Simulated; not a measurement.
**C₃H₃F₃: one molecule under many settings**

Aim: run C₃H₃F₃ under a spread of inputs, and see what each costs and gives.

Computed with an electronic-structure code, Gaussian basis. Level: the settings change from run to run.

**1. The relaxed structure**

The structure was relaxed beforehand with PBE0-D4 in a triple-zeta def2 set.

SMILES `F[C@H]1[C@H](F)[C@H]1F`, 9 atoms, charge 0, spin multiplicity 1.

Atoms are counted from 1 here; the program's logs count them from 0.

Bond lengths: F1–C2 1.351 Å, C2–C3 1.505 Å, C2–C5 1.487 Å, C2–H7 1.085 Å, C3–F4 1.351 Å, C3–C5 1.487 Å, C3–H8 1.085 Å, C5–F6 1.356 Å, C5–H9 1.086 Å. Angles: F1–C2–C3 119.6°, F1–C2–C5 117.6°, F1–C2–H7 113.6°, C3–C2–C5 59.6°, C3–C2–H7 117.0°, C5–C2–H7 119.4°, C2–C3–F4 119.6°, C2–C3–C5 59.6°, C2–C3–H8 117.0°, F4–C3–C5 117.6°, F4–C3–H8 113.6°, C5–C3–H8 119.4°, C2–C5–C3 60.8°, C2–C5–F6 120.1°, C2–C5–H9 115.9°, C3–C5–F6 120.1°, C3–C5–H9 115.8°, F6–C5–H9 114.0°.

**2. PBEsol/cc-pVDZ**

This run has D4 dispersion, the search for lower states set to full.

File in.yaml:

```yaml
crystal:
  periodic: [false, false, false]
  atoms:
    - {symbol: F, position_ang: [1.938561, -0.277213, 0.082513]}
    - {symbol: C, position_ang: [0.760494, 0.185692, -0.391150]}
    - {symbol: C, position_ang: [-0.472999, -0.669821, -0.278466]}
    - {symbol: F, position_ang: [-0.387651, -1.890607, 0.295016]}
    - {symbol: C, position_ang: [-0.297697, 0.517516, 0.599766]}
    - {symbol: F, position_ang: [-1.074985, 1.615050, 0.423892]}
    - {symbol: H, position_ang: [0.860744, 0.790746, -1.286440]}
    - {symbol: H, position_ang: [-1.180705, -0.625139, -1.099956]}
    - {symbol: H, position_ang: [-0.057164, 0.307377, 1.637625]}
basis:
  gaussian: {orbitals: cc-pVDZ}
hamiltonian: {xc: {name: PBEsol}, dispersion: d4}
scf: {lower_state_search: full}
```

The run is started by

```sh
$ dft run in.yaml --threads 4 --pin off --events-out ev --progress --plain --max-ram 10444MiB
```

Standard output:

```text
Functional definition: PBEsol
  name "PBEsol"
  cite "Perdew et al., Phys. Rev. Lett. 100, 136406 (2008) doi:10.1103/PhysRevLett.100.136406"
  cite "Perdew, Burke & Ernzerhof, Phys. Rev. Lett. 77, 3865 (1996) doi:10.1103/PhysRevLett.77.3865"
  parent pbesol
  exchange = pbesol_x
  correlation = pbesol_c
1122 factors; their error is unknown
mean field evaluation 1: about -11256.5046 eV, gradient 4.0e1 eV
mean field evaluation 2: about -11254.8323 eV, gradient 4.7e1 eV
mean field evaluation 4: about -11260.2123 eV, gradient 3.4e0 eV
mean field evaluation 8: about -11260.2288 eV, gradient 5.8e-2 eV
mean field evaluation 16: about -11260.1632 eV, gradient 1.7e-5 eV
mean field -11260.16318762 eV, -413.8033647321 hartree, gradient 1.7e-5 eV, S^2 0.000000; 0 other end points of the search recorded, 0 dependent functions left out
reference -11260.16320918 eV, -413.8033655245 hartree; 24, 24 occupied and 75, 75 virtual orbitals, 1122 factors
Total energy: -11260.20774591 eV, -413.8050022194 hartree
```

Wall time 0.65 s (4 threads of Arm Neoverse V2, shared host).

**3. RPBE/def2-mTZVPP**

Set apart from the defaults: a point charge of 2.00 e beside it.

in.yaml, as its differences from that of step 2:

```diff
@@ -13,4 +13,4 @@
 basis:
-  gaussian: {orbitals: cc-pVDZ}
-hamiltonian: {xc: {name: PBEsol}, dispersion: d4}
-scf: {lower_state_search: full}
+  gaussian: {orbitals: def2-mTZVPP, point_charges: [{charge: 2.00, position_ang: [6.858, -0.580, -0.887]}]}
+hamiltonian: {xc: {name: RPBE}}
+output: {forces: true}
```

Launched as before.

Standard output, shortened:

```text
Functional definition: RPBE
  name "RPBE"
  cite "Hammer, Hansen & Nørskov, Phys. Rev. B 59, 7413 (1999) doi:10.1103/PhysRevB.59.7413"
  cite "Perdew, Burke & Ernzerhof, Phys. Rev. Lett. 77, 3865 (1996) doi:10.1103/PhysRevLett.77.3865"
[...]
1182 factors; their error is unknown
[...]
mean field -11312.45203008 eV, -415.7249442500 hartree, gradient 2.5e-5 eV, S^2 0.000000; 0 other end points of the search recorded, 0 dependent functions left out
[...]
reference -11312.45205672 eV, -415.7249452289 hartree; 24, 24 occupied and 120, 120 virtual orbitals, 1182 factors
Total energy: -11312.45205672 eV, -415.7249452289 hartree
Atom 0 at     1.938561    -0.277213     0.082513 Å, force     1.922166    -0.599136     0.533806 eV/Å
Atom 1 at     0.760494     0.185692    -0.391150 Å, force    -0.790788     0.637682    -0.786778 eV/Å
Atom 2 at    -0.472999    -0.669821    -0.278466 Å, force    -0.491120     0.080763    -0.392065 eV/Å
Atom 3 at    -0.387651    -1.890607     0.295016 Å, force     0.126315    -1.028513     0.419944 eV/Å
Atom 4 at    -0.297697     0.517516     0.599766 Å, force    -0.085380     0.006996     0.457860 eV/Å
Atom 5 at    -1.074985     1.615050     0.423892 Å, force    -0.443737     0.773941    -0.084346 eV/Å
Atom 6 at     0.860744     0.790746    -1.286440 Å, force     0.058084     0.201206    -0.283093 eV/Å
Atom 7 at    -1.180705    -0.625139    -1.099956 Å, force    -0.227776     0.022496    -0.261401 eV/Å
Atom 8 at    -0.057164     0.307377     1.637625 Å, force     0.042558    -0.082851     0.354110 eV/Å
Dipole moment:    -0.344912     0.133551    -0.152556 e Å
```

It took 1.1 s on 4 threads of Arm Neoverse V2, shared host.

Largest force 2.083 eV/Å, dipole 1.92 D.

**4. SVWN5/def2-mTZVPP**

Options: coordinates scaled by 0.92, finite nuclei, the search for lower states set to light.

File in.yaml:

```yaml
crystal:
  periodic: [false, false, false]
  atoms:
    - {symbol: F, position_ang: [1.783476, -0.255036, 0.075912]}
    - {symbol: C, position_ang: [0.699655, 0.170836, -0.359858]}
    - {symbol: C, position_ang: [-0.435159, -0.616235, -0.256189]}
    - {symbol: F, position_ang: [-0.356639, -1.739359, 0.271415]}
    - {symbol: C, position_ang: [-0.273882, 0.476114, 0.551784]}
    - {symbol: F, position_ang: [-0.988986, 1.485846, 0.389980]}
    - {symbol: H, position_ang: [0.791885, 0.727486, -1.183525]}
    - {symbol: H, position_ang: [-1.086248, -0.575128, -1.011960]}
    - {symbol: H, position_ang: [-0.052591, 0.282787, 1.506615]}
basis:
  gaussian: {orbitals: def2-mTZVPP, nuclear_model: gaussian}
hamiltonian: {xc: {name: SVWN5}}
scf: {lower_state_search: light}
```

Same command.

Standard output:

```text
Functional definition: SVWN5
  name "SVWN5"
  cite "Dirac, Proc. Camb. Phil. Soc. 26, 376 (1930) doi:10.1017/S0305004100016108"
  cite "Slater, Phys. Rev. 81, 385 (1951) doi:10.1103/PhysRev.81.385"
  cite "Vosko, Wilk & Nusair, Can. J. Phys. 58, 1200 (1980) doi:10.1139/p80-159"
  exchange = slater_x
  correlation = vwn5_c
1182 factors; their error is unknown
mean field evaluation 1: about -11221.3337 eV, gradient 6.9e1 eV
mean field evaluation 2: about -11213.7692 eV, gradient 8.9e1 eV
mean field evaluation 4: about -11230.5608 eV, gradient 7.3e0 eV
mean field evaluation 8: about -11230.6313 eV, gradient 5.6e-2 eV
mean field evaluation 16: about -11230.6016 eV, gradient 5.3e-5 eV
mean field -11230.60156624 eV, -412.7169951842 hartree, gradient 5.3e-5 eV, S^2 0.000000; 0 other end points of the search recorded, 0 dependent functions left out
reference -11230.60159088 eV, -412.7169960898 hartree; 24, 24 occupied and 120, 120 virtual orbitals, 1182 factors
Total energy: -11230.60159088 eV, -412.7169960898 hartree
```

It took 0.55 s on 4 threads of Arm Neoverse V2, shared host.

**5. B3LYP/def2-SVPD**

Options: charge +1, multiplicity 2, coordinates scaled by 1.12, density fitting with cc-pVTZ-jkfit, a point charge of -1.00 e beside it, D3(BJ) with three-body dispersion.

File in.yaml:

```yaml
crystal:
  periodic: [false, false, false]
  atoms:
    - {symbol: F, position_ang: [2.171188, -0.310479, 0.092415]}
    - {symbol: C, position_ang: [0.851753, 0.207974, -0.438088]}
    - {symbol: C, position_ang: [-0.529759, -0.750199, -0.311882]}
    - {symbol: F, position_ang: [-0.434169, -2.117480, 0.330418]}
    - {symbol: C, position_ang: [-0.333421, 0.579617, 0.671738]}
    - {symbol: F, position_ang: [-1.203983, 1.808856, 0.474759]}
    - {symbol: H, position_ang: [0.964033, 0.885635, -1.440813]}
    - {symbol: H, position_ang: [-1.322389, -0.700155, -1.231951]}
    - {symbol: H, position_ang: [-0.064023, 0.344262, 1.834139]}
basis:
  gaussian: {orbitals: def2-SVPD, fitting: {mean_field: cc-pVTZ-jkfit}, point_charges: [{charge: -1.00, position_ang: [4.802, -0.357, 0.364]}]}
total_charge: 1
magnetization: {spin_polarized: true, initial_magnetization: 1}
hamiltonian: {xc: {name: B3LYP}, dispersion: d3bjatm}
output: {forces: true}
```

Launched as before.

Standard output, shortened:

```text
Functional definition: B3LYP
  name "B3LYP"
  cite "Stephens, Devlin, Chabalowski & Frisch, J. Phys. Chem. 98, 11623 (1994) doi:10.1021/j100096a001"
  cite "Becke, Phys. Rev. A 38, 3098 (1988) doi:10.1103/PhysRevA.38.3098"
  cite "Lee, Yang & Parr, Phys. Rev. B 37, 785 (1988) doi:10.1103/PhysRevB.37.785"
  cite "Vosko, Wilk & Nusair, Can. J. Phys. 58, 1200 (1980) doi:10.1139/p80-159"
[...]
564 factors; integrals over basis functions are off by at most 3.0e-1 eV
[...]
mean field -11289.82954259 eV, -414.8935831689 hartree, gradient 4.8e-6 eV, S^2 0.753513; 3 other end points of the search recorded, 0 dependent functions left out
[...]
reference -11289.82983498 eV, -414.8935939139 hartree; 24, 23 occupied and 129, 130 virtual orbitals, 564 factors
Total energy: -11290.05353019 eV, -414.9018145615 hartree
Atom 0 at     2.171188    -0.310479     0.092415 Å, force    -5.189388     2.023675    -2.040547 eV/Å
Atom 1 at     0.851753     0.207974    -0.438088 Å, force     4.201731     0.002900     0.027212 eV/Å
Atom 2 at    -0.529759    -0.750199    -0.311882 Å, force    -1.360906    -0.124470     2.912246 eV/Å
Atom 3 at    -0.434169    -2.117480     0.330418 Å, force     0.004774     4.946019    -2.210414 eV/Å
Atom 4 at    -0.333421     0.579617     0.671738 Å, force    -1.982420    -1.668775    -0.240817 eV/Å
Atom 5 at    -1.203983     1.808856     0.474759 Å, force     3.267862    -4.084571     0.133956 eV/Å
Atom 6 at     0.964033     0.885635    -1.440813 Å, force     0.022394    -1.706809     2.450320 eV/Å
Atom 7 at    -1.322389    -0.700155    -1.231951 Å, force     2.294820    -0.292675     1.883713 eV/Å
Atom 8 at    -0.064023     0.344262     1.834139 Å, force    -0.362931     0.823876    -2.810409 eV/Å
Dipole moment:     0.380147     0.190150    -0.396144 e Å
```

Run time: 6 s. Hardware: 4 threads of Arm Neoverse V2, shared host; peak memory 0.31 GiB.

Largest force 5.932 eV/Å, ⟨S²⟩ 0.754.

**6. SPW92/6-31G***

Options: atoms shaken by 0.03 Å, high accuracy.

File in.yaml:

```yaml
crystal:
  periodic: [false, false, false]
  atoms:
    - {symbol: F, position_ang: [2.009356, -0.278173, 0.070824]}
    - {symbol: C, position_ang: [0.758558, 0.208229, -0.389159]}
    - {symbol: C, position_ang: [-0.457495, -0.680664, -0.279647]}
    - {symbol: F, position_ang: [-0.421104, -1.857683, 0.311606]}
    - {symbol: C, position_ang: [-0.251221, 0.551587, 0.618196]}
    - {symbol: F, position_ang: [-1.048667, 1.601896, 0.458239]}
    - {symbol: H, position_ang: [0.906423, 0.799937, -1.266938]}
    - {symbol: H, position_ang: [-1.163352, -0.673308, -1.101577]}
    - {symbol: H, position_ang: [-0.081470, 0.310726, 1.657476]}
basis:
  gaussian: {orbitals: "6-31G*"}
hamiltonian: {xc: {name: SPW92}}
accuracy: high
```

The command is unchanged.

Standard output:

```text
Functional definition: SPW92
  name "SPW92"
  cite "Dirac, Proc. Camb. Phil. Soc. 26, 376 (1930) doi:10.1017/S0305004100016108"
  cite "Slater, Phys. Rev. 81, 385 (1951) doi:10.1103/PhysRev.81.385"
  cite "Perdew & Wang, Phys. Rev. B 45, 13244 (1992) doi:10.1103/PhysRevB.45.13244"
  exchange = slater_x
  correlation = pw_c
2166 factors; integrals over basis functions are off by at most 3.1e-9 eV
mean field evaluation 1: about -11223.8816 eV, gradient 3.9e1 eV
mean field evaluation 2: about -11223.0378 eV, gradient 4.3e1 eV
mean field evaluation 4: about -11227.1580 eV, gradient 3.6e0 eV
mean field evaluation 8: about -11227.1703 eV, gradient 3.0e-1 eV
mean field evaluation 16: about -11227.1704 eV, gradient 1.3e-5 eV
mean field -11227.17039818 eV, -412.5909020835 hartree, gradient 4.0e-8 eV, S^2 0.000000; 0 other end points of the search recorded, 0 dependent functions left out
reference -11227.17039987 eV, -412.5909021459 hartree; 24, 24 occupied and 72, 72 virtual orbitals, 2166 factors
Total energy: -11227.17039987 eV, -412.5909021459 hartree
```

Run time: 1.1 s. Hardware: 4 threads of Arm Neoverse V2, shared host; peak memory 0.25 GiB.

**7. PBE0-DH/def2-TZVPP**

File in.yaml:

```yaml
crystal:
  periodic: [false, false, false]
  atoms:
    - {symbol: F, position_ang: [1.938561, -0.277213, 0.082513]}
    - {symbol: C, position_ang: [0.760494, 0.185692, -0.391150]}
    - {symbol: C, position_ang: [-0.472999, -0.669821, -0.278466]}
    - {symbol: F, position_ang: [-0.387651, -1.890607, 0.295016]}
    - {symbol: C, position_ang: [-0.297697, 0.517516, 0.599766]}
    - {symbol: F, position_ang: [-1.074985, 1.615050, 0.423892]}
    - {symbol: H, position_ang: [0.860744, 0.790746, -1.286440]}
    - {symbol: H, position_ang: [-1.180705, -0.625139, -1.099956]}
    - {symbol: H, position_ang: [-0.057164, 0.307377, 1.637625]}
basis:
  gaussian: {orbitals: def2-TZVPP}
hamiltonian: {xc: {name: PBE0-DH}}
output: {forces: true}
```

Same command.

Standard output, shortened:

```text
Functional definition: PBE0-DH
  name "PBE0-DH"
  cite "Brémond & Adamo, J. Chem. Phys. 135, 024106 (2011) doi:10.1063/1.3604569"
  cite "Perdew, Burke & Ernzerhof, Phys. Rev. Lett. 77, 3865 (1996) doi:10.1103/PhysRevLett.77.3865"
[...]
1445 factors; integrals over basis functions are off by at most 8.1e-4 eV
[...]
mean field -11296.91992118 eV, -415.1541497761 hartree, gradient 6.2e-6 eV, S^2 0.000000; 0 other end points of the search recorded, 0 dependent functions left out
6 core orbitals not correlated: weight in the atoms' cores, before any rotation towards them, 1.000 or more for the frozen orbitals, at most 0.000 for the correlated occupied ones
reference -11296.91993591 eV, -415.1541503172 hartree; 18, 18 occupied and 204, 204 virtual orbitals, 1445 factors
second order -39.91582093 eV of doubles, -0.00000000 eV of singles
[...]
Total energy: -11301.90941352 eV, -415.3375102376 hartree
Atom 0 at     1.938561    -0.277213     0.082513 Å, force    -0.279961     0.100186    -0.092575 eV/Å
Atom 1 at     0.760494     0.185692    -0.391150 Å, force     0.042458    -0.038059     0.035113 eV/Å
Atom 2 at    -0.472999    -0.669821    -0.278466 Å, force     0.025186    -0.050017     0.036472 eV/Å
Atom 3 at    -0.387651    -1.890607     0.295016 Å, force    -0.008705     0.288446    -0.117387 eV/Å
Atom 4 at    -0.297697     0.517516     0.599766 Å, force    -0.023868     0.034214     0.000218 eV/Å
Atom 5 at    -1.074985     1.615050     0.423892 Å, force     0.179839    -0.256642     0.019893 eV/Å
Atom 6 at     0.860744     0.790746    -1.286440 Å, force    -0.016375    -0.105931     0.153953 eV/Å
Atom 7 at    -1.180705    -0.625139    -1.099956 Å, force     0.123175    -0.009210     0.141302 eV/Å
Atom 8 at    -0.057164     0.307377     1.637625 Å, force    -0.041747     0.037014    -0.176988 eV/Å
Dipole moment:    -0.106024     0.126090    -0.203313 e Å
```

It took 9 s on 4 threads of Arm Neoverse V2, shared host; peak memory 0.76 GiB.

Largest force 0.314 eV/Å, dipole 1.26 D.

**8. r2SCAN0/6-31G***

This run has atoms shaken by 0.15 Å, a grid of angular degree 23, D4 dispersion.

File in.yaml:

```yaml
crystal:
  periodic: [false, false, false]
  atoms:
    - {symbol: F, position_ang: [2.060875, -0.167408, 0.313844]}
    - {symbol: C, position_ang: [0.505862, 0.198428, -0.322352]}
    - {symbol: C, position_ang: [-0.607203, -0.721690, -0.261847]}
    - {symbol: F, position_ang: [-0.235926, -1.624622, 0.729248]}
    - {symbol: C, position_ang: [-0.022815, 0.383000, 0.563162]}
    - {symbol: F, position_ang: [-1.066473, 1.719283, 0.433191]}
    - {symbol: H, position_ang: [0.764300, 0.922301, -1.535977]}
    - {symbol: H, position_ang: [-1.015194, -0.599207, -1.216765]}
    - {symbol: H, position_ang: [-0.083644, 0.585194, 1.567373]}
basis:
  gaussian: {orbitals: "6-31G*", final_grid: {core_spheres: 8, valence_spheres: 7, degree: 23}}
hamiltonian: {xc: {name: r2SCAN0}, dispersion: d4}
```

Same command.

Standard output, shortened:

```text
Functional definition: r2SCAN0
  name "r2SCAN0"
  cite "Bursch, Neugebauer, Ehlert & Grimme, J. Chem. Phys. 156, 134105 (2022) doi:10.1063/5.0086040"
  cite "Furness, Kaplan, Ning, Perdew & Sun, J. Phys. Chem. Lett. 11, 8208 (2020) doi:10.1021/acs.jpclett.0c02405"
  cite "Furness, Kaplan, Ning, Perdew & Sun, J. Phys. Chem. Lett. 11, 9248 (2020) doi:10.1021/acs.jpclett.0c03077"
  parent r2scan
[...]
1038 factors; their error is unknown
[...]
mean field -11289.32196257 eV, -414.8749299471 hartree, gradient 2.0e-5 eV, S^2 0.000000; 0 other end points of the search recorded, 0 dependent functions left out
reference -11289.32196487 eV, -414.8749300319 hartree; 24, 24 occupied and 72, 72 virtual orbitals, 1038 factors
Total energy: -11289.36467873 eV, -414.8764997371 hartree
```

Wall time 0.85 s (4 threads of Arm Neoverse V2, shared host).

**9. B97/ANO-RCC-VTZP**

This run has charge -1, multiplicity 2, density fitting with def2-universal-jkfit, the search for lower states set to light.

File in.yaml:

```yaml
crystal:
  periodic: [false, false, false]
  atoms:
    - {symbol: F, position_ang: [1.938561, -0.277213, 0.082513]}
    - {symbol: C, position_ang: [0.760494, 0.185692, -0.391150]}
    - {symbol: C, position_ang: [-0.472999, -0.669821, -0.278466]}
    - {symbol: F, position_ang: [-0.387651, -1.890607, 0.295016]}
    - {symbol: C, position_ang: [-0.297697, 0.517516, 0.599766]}
    - {symbol: F, position_ang: [-1.074985, 1.615050, 0.423892]}
    - {symbol: H, position_ang: [0.860744, 0.790746, -1.286440]}
    - {symbol: H, position_ang: [-1.180705, -0.625139, -1.099956]}
    - {symbol: H, position_ang: [-0.057164, 0.307377, 1.637625]}
basis:
  gaussian: {orbitals: ANO-RCC-VTZP, fitting: {mean_field: def2-universal-jkfit}}
total_charge: -1
magnetization: {spin_polarized: true, initial_magnetization: 1}
hamiltonian: {xc: {name: B97}}
scf: {lower_state_search: light}
```

Same command.

Standard output, shortened:

```text
Functional definition: B97
  name "B97"
  cite "Becke, J. Chem. Phys. 107, 8554 (1997) doi:10.1063/1.475007"
[...]
      + integral(e_c_pw_opposite_spin*poly(b97_u_opposite, cos0, cos1, cos2))
510 factors; integrals over basis functions are off by at most 4.8e-1 eV
[...]
mean field -11317.44736719 eV, -415.9085195029 hartree, gradient 5.9e-6 eV, S^2 0.750214; 6 other end points of the search recorded, 0 dependent functions left out
reference -11317.44742639 eV, -415.9085216785 hartree; 25, 24 occupied and 197, 198 virtual orbitals, 510 factors
Total energy: -11317.44742639 eV, -415.9085216785 hartree
Relativity: scalar
```

Wall time 21 s (4 threads of Arm Neoverse V2, shared host); peak memory 0.66 GiB.

⟨S²⟩ 0.750.

**10. BHLYP/aug-cc-pVTZ**

Options: charge -1, multiplicity 2, atoms shaken by 0.03 Å, relativity set to scalar, the search for lower states set to off.

File in.yaml:

```yaml
crystal:
  periodic: [false, false, false]
  atoms:
    - {symbol: F, position_ang: [1.935881, -0.242863, 0.052421]}
    - {symbol: C, position_ang: [0.760869, 0.188466, -0.393611]}
    - {symbol: C, position_ang: [-0.487986, -0.665088, -0.338281]}
    - {symbol: F, position_ang: [-0.431135, -1.885997, 0.309460]}
    - {symbol: C, position_ang: [-0.311722, 0.512747, 0.570647]}
    - {symbol: F, position_ang: [-1.060064, 1.596401, 0.392457]}
    - {symbol: H, position_ang: [0.890147, 0.812063, -1.287204]}
    - {symbol: H, position_ang: [-1.203304, -0.617293, -1.143354]}
    - {symbol: H, position_ang: [-0.044354, 0.325138, 1.627842]}
basis:
  gaussian: {orbitals: aug-cc-pVTZ}
total_charge: -1
magnetization: {spin_polarized: true, initial_magnetization: 1}
hamiltonian: {xc: {name: BHLYP}, pseudopotentials: {relativity: scalar}}
scf: {lower_state_search: off}
```

Same command.

Standard output, shortened:

```text
Functional definition: BHLYP
  name "BHLYP"
  cite "Becke, J. Chem. Phys. 98, 1372 (1993) doi:10.1063/1.464304"
  cite "Becke, Phys. Rev. A 38, 3098 (1988) doi:10.1103/PhysRevA.38.3098"
  cite "Lee, Yang & Parr, Phys. Rev. B 37, 785 (1988) doi:10.1103/PhysRevB.37.785"
[...]
1512 factors; their error is unknown
[...]
a density is far from that of the atoms, so the factors are made again for it
2061 factors; integrals over basis functions are off by at most 1.0e-3 eV
mean field -11315.14962480 eV, -415.8240790276 hartree, gradient 3.7e-6 eV, S^2 0.750051; 0 other end points of the search recorded, 0 dependent functions left out
reference -11315.14978722 eV, -415.8240849964 hartree; 25, 24 occupied and 320, 321 virtual orbitals, 2061 factors
Total energy: -11315.14978722 eV, -415.8240849964 hartree
Relativity: scalar
Checks for a lower state left out: stability, starts, cluster_reference, orbital_swaps, neighbouring_geometries, increment
```

Wall time 17 s (4 threads of Arm Neoverse V2, shared host); peak memory 1.6 GiB.

⟨S²⟩ 0.750.

**11. All runs side by side**

| level | charge | multiplicity | geometry | functions | energy (eV) | time |
| --- | --- | --- | --- | --- | --- | --- |
| PBEsol/cc-pVDZ | 0 | 1 | relaxed | 99 | -11260.208 | 0.65 s |
| RPBE/def2-mTZVPP | 0 | 1 | relaxed, point charge | 144 | -11312.452 | 1.1 s |
| SVWN5/def2-mTZVPP | 0 | 1 | scaled | 144 | -11230.602 | 0.55 s |
| B3LYP/def2-SVPD | 1 | 2 | scaled, point charge | 153 | -11290.054 | 6 s |
| SPW92/6-31G* | 0 | 1 | shaken | 96 | -11227.170 | 1.1 s |
| PBE0-DH/def2-TZVPP | 0 | 1 | relaxed | 228 | -11301.909 | 9 s |
| r2SCAN0/6-31G* | 0 | 1 | shaken | 96 | -11289.365 | 0.85 s |
| B97/ANO-RCC-VTZP | -1 | 2 | relaxed | 222 | -11317.447 | 21 s |
| BHLYP/aug-cc-pVTZ | -1 | 2 | shaken | 345 | -11315.150 | 17 s |

**12. Summary of results**

```
                                         quantity                      value
                                             runs                          9
                                         quickest  SVWN5/def2-mTZVPP, 0.55 s
                                          slowest     B97/ANO-RCC-VTZP, 21 s
spread of total energies, same state and geometry                    41.7 eV
```

What this shows: B97/ANO-RCC-VTZP took 38 times as long as SVWN5/def2-mTZVPP. The jobs differ in tasks and options as well as level. At the PBE0-D4/def2-TZVP geometry and in the same state, runs without warnings or point charges leave forces up to 0.31 eV/Å (PBE0-DH/def2-TZVPP).
